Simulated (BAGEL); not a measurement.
# CH3F (fluoromethane), step by step

Aim: a single-point energy (HF/6-31+G*), then the energy (CASSCF(2,2)/6-31+G*) of CH3F (fluoromethane). 

The results are computed with BAGEL 1.2.2.

7 further runs of the same task are left out: 7 that didn't finish.

**Measured values to compare with.**

From NIST CCCBDB, for the gas: dipole moment 1.85 D.

The results are compared with them further down.

**1. The structure to begin with**

CH3F has 5 atoms, charge 0, and is taken as a singlet. As SMILES, `CF`. Geometry: relaxed at PBE0-D4/def2-TZVP.

Bond lengths: C1–F2 1.376 Å, C1–H3 1.092 Å, C1–H4 1.092 Å, C1–H5 1.092 Å. Angles: F2–C1–H3 109.1°, F2–C1–H4 109.1°, F2–C1–H5 109.1°, H3–C1–H4 109.9°, H3–C1–H5 109.9°, H4–C1–H5 109.9°.

**2. A single-point energy at HF/6-31+G(d) (density fitting with svp-jkfit, spherical functions) (run 1)**

The input, input.json:

```json
{ "bagel": [

{
  "title": "molecule",
  "basis": "6-31+gs.json",
  "df_basis": "svp-jkfit",
  "angstrom": true,
  "geometry": [
    { "atom": "C", "xyz": [      -0.050700,       0.032900,       0.007800 ] },
    { "atom": "F", "xyz": [       1.094100,      -0.710500,      -0.168600 ] },
    { "atom": "H", "xyz": [      -0.918700,      -0.626900,      -0.058000 ] },
    { "atom": "H", "xyz": [      -0.104800,       0.796000,      -0.772000 ] },
    { "atom": "H", "xyz": [      -0.019800,       0.508500,       0.990700 ] }
  ]
},

{
  "title": "hf"
},

{
  "title": "print",
  "file": "orbitals.molden",
  "orbitals": true
}

]}
```

The basis set 6-31+G* is read from a file made from the Basis Set Exchange's data (not shown).

Started as:

```console
$ BAGEL_NUM_THREADS=1 BAGEL input.json > input.out
```

Log:

```text
* using 1 threads per process

  ===============================================================
  ===============================================================

  *** Geometry ***

  { "atom" : "C", "xyz" : [     -0.095809,      0.062172,      0.014740 ] },
  { "atom" : "F", "xyz" : [      2.067549,     -1.342650,     -0.318608 ] },
  { "atom" : "H", "xyz" : [     -1.736091,     -1.184669,     -0.109604 ] },
  { "atom" : "H", "xyz" : [     -0.198043,      1.504222,     -1.458869 ] },
  { "atom" : "H", "xyz" : [     -0.037417,      0.960926,      1.872152 ] },

  Number of auxiliary basis functions:      206

  Since a DF basis is specified, we compute 2- and 3-index integrals:
    o Being stored without compression. Storage requirement is 0.003 GB

  Number of basis functions:       42
  Number of electrons      :       18

    * METHOD: MOLECULE                             0.04

  *** RHF ***

  === Nuclear Repulsion ===
    37.4512500556

      * DIIS with orbital gradients will be used.

  === RHF iteration (6-31+gs.json) ===
      0       -138.86705568          0.03938473           0.00
      1       -138.97232325          0.02698529           0.00
      2       -139.04133210          0.00247484           0.00
      3       -139.04223987          0.00051996           0.00
      4       -139.04227952          0.00015346           0.00
      5       -139.04228545          0.00003425           0.00
      6       -139.04228578          0.00000590           0.00
      7       -139.04228579          0.00000138           0.00
      8       -139.04228579          0.00000026           0.00
      9       -139.04228579          0.00000004           0.00
     10       -139.04228579          0.00000002           0.00
     11       -139.04228579          0.00000000           0.00
    * SCF iteration converged.

    * Permanent dipole moment:
           (    0.719059,    -0.466911,    -0.110799) a.u.

    * METHOD: HF                                   0.08

    * METHOD: PRINT                                0.01

  ===============================================================
```

Run time: 0.24 s. Hardware: 1 thread of Arm Neoverse V1, shared host.

**3. The energy at CASSCF(2,2)/6-31+G(d) (density fitting with svp-jkfit, spherical functions, 2 states averaged) (run 2)**

Changes to input.json since step 2:

```diff
@@ -6,3 +6,3 @@
   "df_basis": "svp-jkfit",
-  "angstrom": true,
+  "angstrom": "true",
   "geometry": [
@@ -21,5 +21,15 @@
 {
+  "title": "casscf",
+  "nstate": 2,
+  "nact": 2,
+  "nclosed": 8,
+  "active": [3, 17],
+  "maxiter": 200,
+  "natocc": "true"
+},
+
+{
   "title": "print",
   "file": "orbitals.molden",
-  "orbitals": true
+  "orbitals": "true"
 }
```

The basis set 6-31+G* is read from a file made from the Basis Set Exchange's data (not shown).

Started as:

```console
$ BAGEL_NUM_THREADS=1 BAGEL input.json > input.out
```

Log:

```text
* using 1 threads per process

  ===============================================================
  ===============================================================

  *** Geometry ***

  { "atom" : "C", "xyz" : [     -0.095809,      0.062172,      0.014740 ] },
  { "atom" : "F", "xyz" : [      2.067549,     -1.342650,     -0.318608 ] },
  { "atom" : "H", "xyz" : [     -1.736091,     -1.184669,     -0.109604 ] },
  { "atom" : "H", "xyz" : [     -0.198043,      1.504222,     -1.458869 ] },
  { "atom" : "H", "xyz" : [     -0.037417,      0.960926,      1.872152 ] },

  Number of auxiliary basis functions:      206

  Since a DF basis is specified, we compute 2- and 3-index integrals:
    o Being stored without compression. Storage requirement is 0.003 GB

  Number of basis functions:       42
  Number of electrons      :       18

    * METHOD: MOLECULE                             0.04

  *** RHF ***

  === Nuclear Repulsion ===
    37.4512500556

      * DIIS with orbital gradients will be used.

  === RHF iteration (6-31+gs.json) ===
      0       -138.86705568          0.03938473           0.00
      1       -138.97232325          0.02698529           0.00
      2       -139.04133210          0.00247484           0.00
[... 8 lines of this table left out ...]
     11       -139.04228579          0.00000000           0.00
    * SCF iteration converged.

    * Permanent dipole moment:
           (    0.719059,    -0.466911,    -0.110799) a.u.

    * METHOD: HF                                   0.08

  ---------------------------
      CASSCF calculation
  ---------------------------

    ==== Active orbitals : =====
         Orbital 3
         Orbital 17
    ============================

    * nstate   :      2
    * nclosed  :      8
    * nact     :      2
    * nvirt    :     32
  === CASSCF iteration (6-31+gs.json) ===

    * Using the second-order algorithm

      0  0      -139.04270990     3.28e-02      0.00
      0  1      -137.40989511     0.00e+00      0.00

[... 28 lines of this table left out ...]
     10  1      -138.53246412     0.00e+00      0.03

    * Second-order optimization converged. *

     guess   0:   closed 1.                   open ..
     guess   1:   closed ..                   open 11

  === FCI iteration ===

      0  0      -139.02284295     3.08e-03      0.00
      0  1      -138.53246411     3.49e-05      0.00

      1  0 *    -139.02287060     5.34e-15      0.00
      1  1 *    -138.53246412     1.57e-16      0.00

     * ci vector, state   0, <S^2> = 0.0000
       2.     0.9998355371

     * ci vector, state   1, <S^2> = 0.0000
       ba     0.7069975918
       ab     0.7069975918

    * METHOD: CASSCF                               0.30

    * METHOD: PRINT                                0.01

  ===============================================================
```

It took 0.55 s on 1 thread of Arm Neoverse V1, shared host.

**4. Summary of results**

| quantity | value |
| --- | --- |
| run 1, HF/6-31+G*: total energy | -139.04229 Eh |
| run 1, HF/6-31+G*: dipole moment | 2.20 D |
| run 1, HF/6-31+G*: HOMO energy | -14.47 eV |
| run 1, HF/6-31+G*: LUMO energy | 2.26 eV |
| run 1, HF/6-31+G*: HOMO–LUMO gap | 16.72 eV |
| run 2, CASSCF(2,2)/6-31+G*: energy of the lowest of 2 roots | -139.02287 Eh |
| run 2, CASSCF(2,2)/6-31+G*: lowest excitation energy within this active space | 13.34 eV |

**Reading.** At HF/6-31+G*: The measured dipole moment is 1.85 D (NIST CCCBDB); the computed value is 0.35 D (19 %) too high. The orbitals (run 2, CASSCF(2,2)/6-31+G*) are averaged over several states, so each root lies above its own optimum (it can stand above Hartree-Fock), and forces and dipoles share that bias.
